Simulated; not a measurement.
Re (hcp (Mg type)): measured values beside static-lattice DFT from the program (plane waves, PAW), each functional on its own relaxed cell.

Basis and source of the measured values:
- V: static lattice; 0 K; as given in K. Lejaeghere, V. Van Speybroeck, G. Van Oost et al., Critical reviews in solid state and materials sciences (2013), arXiv:1204.2733
- B₀: static lattice; 0 K; zero-point energy and finite temperature contributions removed; as given in Vázquez-Parga, Fernández-Martínez, Viñes, J. Chem. Theory Comput. (2023), doi:10.1021/acs.jctc.3c00612
- C11, C12, C13, C33, C44: temperature not stated; as given in Michael J. Mehl, Dimitrios A. Papaconstantopoulos, Physical review. B, Condensed matter (1996), arXiv:mtrl-th/9602003

| quantity | measured | LDA | PBE |
|---|---|---|---|
| V (Å³/atom) | 14.62 | 14.33 | 14.95 |
| B₀ (GPa) | 369 | 404 | 364 |
| C11 (GPa) | 616 | 664 | – |
| C12 (GPa) | 273 | 298 | – |
| C13 (GPa) | 206 | 249 | – |
| C33 (GPa) | 683 | 723 | – |
| C44 (GPa) | 161 | 179 | – |

Errors where the measurement is reduced to the static lattice: V: LDA -1.9 %, PBE 2.3 %; B₀: LDA 9.6 %, PBE -1.3 %.

Where the basis is not the static lattice, differences also hold thermal and zero-point effects, which the calculations leave out.

All cells were relaxed under the symmetry of their starts (and spin orders); stability against distortions was not tested throughout. Named crystals with no word on spin ran without spin polarisation. Spin–orbit coupling is left out wherever it is not named.

Potentials: the earlier of the program's two PAW sets. The files were generated under PBE; for other functionals the program regenerates the frozen cores, and for LDA and PBEsol the local potential too.

The program is a plane-wave DFT code.
